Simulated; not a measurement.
# Property card for Cr

Cr:
```xyz
2
Lattice="2.8658 0.0000 0.0000 0.0000 2.8658 0.0000 0.0000 0.0000 2.8658" Properties=species:S:1:pos:R:3 pbc="T T T"
Cr     0.0000     0.0000     0.0000
Cr     1.4329     1.4329     1.4329
```
The run is spin-polarised; directions of the spins, atom by atom: ↓ ↑.

Space group Im-3m (No. 229), bcc (W type); conventional cell a = 2.8658 Å, b = 2.8658 Å, c = 2.8658 Å, α = 90.00°, β = 90.00°, γ = 90.00°.

Method: PBE (plane waves, PAW). Structure relaxed to zero pressure with the same functional. Other levels are named where they apply.

**Cell and energy**

- Volume per atom = 11.77 Å³
- Density = 7.34 g/cm³

**Electronic structure**

Electronic character: metallic (no gap)
Density of states at the Fermi level: 0.31 states/eV per atom (mean over ±0.08 eV)

**Magnetism**

- Magnetic order = antiferromagnetic
- Net moment = 0.00 μB per atom

**Mechanics**

- Bulk modulus (Birch–Murnaghan fit): 181 GPa
- Pressure derivative B′: 6.3

Measured values beside these (the calculation is for a static lattice, so differences also hold thermal and zero-point effects unless the basis says static lattice):

```tsv
quantity	measured	PBE	basis and source
a (Å)	2.877	2.866	static lattice; 0 K; corrected for temperature and zero-point phonon effects; as given in H. Levämäki, M. P. J. Punkkinen, K. Kokko et al., Physical Review B (2014), arXiv:1402.3671
B₀ (GPa)	194	181	static lattice; 0 K; corrected for temperature and zero-point phonon effects; sources disagree; as given in H. Levämäki, M. P. J. Punkkinen, K. Kokko et al., Physical Review B (2014), arXiv:1402.3671
```

The PBE relaxation kept the symmetry of its start, as lowered by the spin order. The final state is antiferromagnetic, chosen from 4 collinear starts compared on coarse meshes (ties went to the first, and starts can fall back to one state), not a proven ground state. Textbook magnetic order: a spin-density-wave antiferromagnet. Point labels and valley counts follow the cell and symmetry of the run, lower than the named group.

Potentials: the later of the program's two PAW sets.
